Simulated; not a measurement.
TiAl (L1₀ or tetragonal B2, P4/mmm), plane-wave PAW PBE, all energies at zero smearing, with the estimated change up to a 700 eV cutoff added, with one set of potentials and settings (totals compare only within such a set). Cell of 2 atoms (1 Al, 1 Ti): -3037.982 eV.

| element | reference phase | E (eV/atom) |
|---|---|---|
| Al | Fm-3m, 1 atoms in the cell | -537.5049 |
| Ti | P6/mmm, 3 atoms in the cell | -2499.6739 |

Formation energy per atom, worked out: (-3037.982 − 1×(-537.5049) − 1×(-2499.6739))/2 = -0.401 eV/atom (-39 kJ per mol of atoms), at 0 K, without zero-point energy or fitted corrections.

Measured, for comparison: ΔH_f (eV/atom) -0.38 [temperature not stated; as given in Rajendra R. Zope, Y. Mishin, Physical review. B, Condensed matter (2003), arXiv:cond-mat/0306298] against -0.40. The calculation is for a static lattice.

The cell was relaxed with PBE under the symmetry of its start. No spin polarisation was allowed. The references are the lowest solids computed at this level, not always the standard phases.

Potentials: the later of the program's two PAW sets.
